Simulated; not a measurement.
**CHAlP (quartet): correlated methods under varied settings**

Aim: run CHAlP (quartet) at one geometry under a spread of methods, basis sets, frozen cores, active spaces and options, and see what each costs and gives.

Program: an electronic-structure code, Gaussian basis. Level of theory: the settings change from run to run. These are calculated values, not measurements.

## (1) The system

The geometry is a PBE0/def2-TZVP stationary point (not a proven minimum) of the parent state, kept for this charge and spin.

4 atoms, charge 0, spin multiplicity 4.

Atoms are counted from 1 here; the program's logs count them from 0.

Bond lengths: Al1–C2 1.972 Å, C2–P3 1.632 Å, P3–H4 1.441 Å. Angles: Al1–C2–P3 164.0°, C2–P3–H4 99.2°.

## (2) CCSD on UHF/def2-SVP

Input file in.yaml:

```yaml
crystal:
  periodic: [false, false, false]
  atoms:
    - {symbol: Al, position_ang: [0.000000, -0.002732, 1.946277]}
    - {symbol: C, position_ang: [0.000000, 0.186892, -0.016162]}
    - {symbol: P, position_ang: [0.000000, -0.110635, -1.620581]}
    - {symbol: H, position_ang: [0.000000, 1.245911, -2.107227]}
basis:
  gaussian: {orbitals: def2-SVP}
magnetization: {spin_polarized: true, initial_magnetization: 3}
correlation: {method: ccsd, electrons: outside_noble_gas}
scf: {lower_state_search: off}
```

Command:

```sh
$ dft run in.yaml --threads 1 --pin off --events-out ev --progress --plain --max-ram 2393MiB
```

Log (excerpt; [...] marks lines left out):

```text
Functional definition: HF
  name "HF"
  cite "Fock, Z. Phys. 61, 126 (1930) doi:10.1007/BF01340294"
  parent pbe
[...]
514 factors; integrals over basis functions are off by at most 1.1e-3 eV
[...]
mean field -16891.15979524 eV, -620.7386732359 hartree, gradient 1.0e-6 eV, S^2 3.907780; 0 other end points of the search recorded, 0 dependent functions left out
11 core orbitals not correlated: weight in the atoms' cores, before any rotation towards them, 1.000 or more for the frozen orbitals, at most 0.000 for the correlated occupied ones
reference -16891.15979524 eV, -620.7386732359 hartree; 8, 5 occupied and 36, 39 virtual orbitals, 514 factors
second order -6.44274646 eV of doubles, -0.00000000 eV of singles
cycle   1  -6.95322457 eV  change   -5.1e-1 eV  update   1.2e-1
[...]
cycle  16  -7.59958029 eV  change    2.2e-6 eV  update   3.6e-6
Total energy: -16898.75937553 eV, -621.0179526603 hartree
Checks for a lower state left out: stability, starts, cluster_reference, orbital_swaps, neighbouring_geometries, increment
```

Wall time 0.75 s (1 thread of AMD EPYC 9R45, shared host).

From the report: ⟨S²⟩ of the determinant 3.908 (pure quartet: 3.75); correlation -7.5996 eV; T1 0.057; largest double amplitude 0.09.

## (3) NEVPT4(SD)(7,5)/STO-3G

Input file in.yaml:

```yaml
crystal:
  periodic: [false, false, false]
  atoms:
    - {symbol: Al, position_ang: [0.000000, -0.002732, 1.946277]}
    - {symbol: C, position_ang: [0.000000, 0.186892, -0.016162]}
    - {symbol: P, position_ang: [0.000000, -0.110635, -1.620581]}
    - {symbol: H, position_ang: [0.000000, 1.245911, -2.107227]}
basis:
  gaussian: {orbitals: STO-3G, fitting: {mean_field: def2-universal-jkfit}}
magnetization: {spin_polarized: false, initial_magnetization: 3}
correlation: {method: fic_nevpt4_sd, electrons: outside_noble_gas, active_space: {window: {electrons: 7, orbitals: 5}, states: [{multiplicity: 4, weights: [1, 1]}]}}
accuracy: high
scf: {lower_state_search: off}
```

The command is unchanged.

Log (excerpt; [...] marks lines left out):

```text
Functional definition: HF
  name "HF"
  cite "Fock, Z. Phys. 61, 126 (1930) doi:10.1007/BF01340294"
  parent pbe
[...]
349 factors; integrals over basis functions are off by at most 8.1e-3 eV
[...]
mean field -16698.10072864 eV, -613.6438833985 hartree, gradient 2.3e-8 eV, S^2 3.750000; 0 other end points of the search recorded, 0 dependent functions left out
reference -16698.10072864 eV, -613.6438833985 hartree; 19, 16 occupied and 5, 8 virtual orbitals, 349 factors
state -16699.21600902 eV, -613.6848691965 hartree
state -16697.62020621 eV, -613.6262245248 hartree
state -16699.21600902 eV, -613.6848691965 hartree; corrected -16701.87965820 eV, -613.7827564982 hartree
state -16697.62020621 eV, -613.6262245248 hartree; corrected -16700.99061073 eV, -613.7500846064 hartree
Total energy: -16701.43513447 eV, -613.7664205523 hartree
Checks for a lower state left out: stability, starts, cluster_reference, orbital_swaps, neighbouring_geometries, increment
```

Wall time 0.45 s (1 thread of AMD EPYC 9R45, shared host).


## (4) BCCD on ROHF/cc-pVDZ

Input file in.yaml:

```yaml
crystal:
  periodic: [false, false, false]
  atoms:
    - {symbol: Al, position_ang: [0.000000, -0.002732, 1.946277]}
    - {symbol: C, position_ang: [0.000000, 0.186892, -0.016162]}
    - {symbol: P, position_ang: [0.000000, -0.110635, -1.620581]}
    - {symbol: H, position_ang: [0.000000, 1.245911, -2.107227]}
basis:
  gaussian: {orbitals: cc-pVDZ}
magnetization: {spin_polarized: false, initial_magnetization: 3}
correlation: {method: bccd, electrons: outside_noble_gas}
output: {forces: true}
```

Same command.

Log (excerpt; [...] marks lines left out):

```text
Functional definition: HF
  name "HF"
  cite "Fock, Z. Phys. 61, 126 (1930) doi:10.1007/BF01340294"
  parent pbe
[...]
550 factors; integrals over basis functions are off by at most 1.4e-3 eV
[...]
mean field -16896.99127767 eV, -620.9529762623 hartree, gradient 8.8e-7 eV, S^2 3.750000; 15 other end points of the search recorded, 0 dependent functions left out
[...]
determinant -16896.99127767 eV, -620.9529762623 hartree, with singles and doubles -16904.89752033 eV, -621.2435253209 hartree
determinant -16896.64372930 eV, -620.9402040954 hartree, with singles and doubles -16904.20166253 eV, -621.2179530186 hartree
determinant -16896.49797412 eV, -620.9348476911 hartree, with singles and doubles -16904.18951525 eV, -621.2175066144 hartree
determinant -16894.97559899 eV, -620.8789014372 hartree, with singles and doubles -16902.78314115 eV, -621.1658233194 hartree
[...]
11 core orbitals not correlated: weight in the atoms' cores, before any rotation towards them, 1.000 or more for the frozen orbitals, at most 0.000 for the correlated occupied ones
reference -16896.99127767 eV, -620.9529762623 hartree; 8, 5 occupied and 36, 39 virtual orbitals, 550 factors
second order -6.88213646 eV of doubles, -0.07530048 eV of singles
cycle   1  -7.87612196 eV  change    3.0e-2 eV  update   2.5e-2
[...]
cycle  20  -7.88039485 eV  change    5.3e-8 eV  update   1.6e-7
[...]
Total energy: -16904.87167252 eV, -621.2425754316 hartree
Atom 0 at     0.000000    -0.002732     1.946277 Å, force     0.000000     0.194708    -1.323379 eV/Å
Atom 1 at     0.000000     0.186892    -0.016162 Å, force    -0.000000     0.023704     2.925528 eV/Å
Atom 2 at     0.000000    -0.110635    -1.620581 Å, force    -0.000000    -0.299657    -1.576614 eV/Å
Atom 3 at     0.000000     1.245911    -2.107227 Å, force     0.000000     0.081245    -0.025534 eV/Å
Dipole moment:     0.000000     0.042284     0.358575 e Å
```

Run time: 11 s. Hardware: 1 thread of AMD EPYC 9R45, shared host; peak memory 0.25 GiB.

From the report: correlation -7.8804 eV; largest double amplitude 0.08.

## (5) CCSD on ROHF/def2-mTZVP

Changes to in.yaml since step 4:

```diff
@@ -8,5 +8,4 @@
 basis:
-  gaussian: {orbitals: cc-pVDZ}
+  gaussian: {orbitals: def2-mTZVP}
 magnetization: {spin_polarized: false, initial_magnetization: 3}
-correlation: {method: bccd, electrons: outside_noble_gas}
-output: {forces: true}
+correlation: {method: ccsd, electrons: outside_noble_gas}
```

Launched as before.

Log (excerpt; [...] marks lines left out):

```text
Functional definition: HF
  name "HF"
  cite "Fock, Z. Phys. 61, 126 (1930) doi:10.1007/BF01340294"
  parent pbe
[...]
578 factors; integrals over basis functions are off by at most 1.3e-3 eV
[...]
mean field -16897.24230715 eV, -620.9622014254 hartree, gradient 1.8e-6 eV, S^2 3.750000; 17 other end points of the search recorded, 0 dependent functions left out
[...]
determinant -16897.24230715 eV, -620.9622014254 hartree, with singles and doubles -16904.79985139 eV, -621.2399360536 hartree
determinant -16896.96944270 eV, -620.9521738421 hartree, with singles and doubles -16904.16272802 eV, -621.2165222018 hartree
determinant -16896.75733479 eV, -620.9443790201 hartree, with singles and doubles -16904.12304227 eV, -621.2150637774 hartree
determinant -16895.24626943 eV, -620.8888483923 hartree, with singles and doubles -16902.69004722 eV, -621.1624021804 hartree
[...]
determinant -16894.45209925 eV, -620.8596631764 hartree, with singles and doubles -16902.60628434 eV, -621.1593239514 hartree
determinant -16894.37296748 eV, -620.8567551377 hartree, with singles and doubles -16901.63819738 eV, -621.1237474118 hartree
determinant -16894.10402198 eV, -620.8468715726 hartree, with singles and doubles -16901.02787333 eV, -621.1013184168 hartree
determinant -16893.78003988 eV, -620.8349654502 hartree, with singles and doubles -16901.48823607 eV, -621.1182364355 hartree
11 core orbitals not correlated: weight in the atoms' cores, before any rotation towards them, 1.000 or more for the frozen orbitals, at most 0.000 for the correlated occupied ones
reference -16897.24230715 eV, -620.9622014254 hartree; 8, 5 occupied and 47, 50 virtual orbitals, 578 factors
second order -6.59605009 eV of doubles, -0.07218817 eV of singles
cycle   1  -7.55788631 eV  change   -3.4e-4 eV  update   5.4e-3
[...]
cycle   9  -7.56597691 eV  change   -8.5e-6 eV  update   1.6e-5
Total energy: -16904.80828406 eV, -621.2402459486 hartree
```

It took 11 s on 1 thread of AMD EPYC 9R45, shared host.

From the report: correlation -7.5660 eV; T1 0.049; largest double amplitude 0.08.

## (6) The runs in one table

| level | correlated | functions | energy (eV) | time |
| --- | --- | --- | --- | --- |
| CCSD on UHF/def2-SVP | outside noble gas | 55 | -16898.7594 | 0.75 s |
| NEVPT4(SD)(7,5)/STO-3G (mean of several states) | outside noble gas | 24 | -16701.4351 | 0.45 s |
| BCCD on ROHF/cc-pVDZ | outside noble gas | 55 | -16904.8717 | 11 s |
| CCSD on ROHF/def2-mTZVP | outside noble gas | 66 | -16904.8083 | 11 s |

## (7) Summary of results

```
quantity                                                    value
    runs                                                        4
quickest  NEVPT4(SD)(7,5)/STO-3G (mean of several states), 0.45 s
 slowest                            CCSD on ROHF/def2-mTZVP, 11 s
```

What this shows: Total energies in different bases, with other cores or another treatment of relativity can't be set against each other. CCSD on ROHF/def2-mTZVP took 25 times as long as NEVPT4(SD)(7,5)/STO-3G (mean of several states); the jobs differ in more than the method.
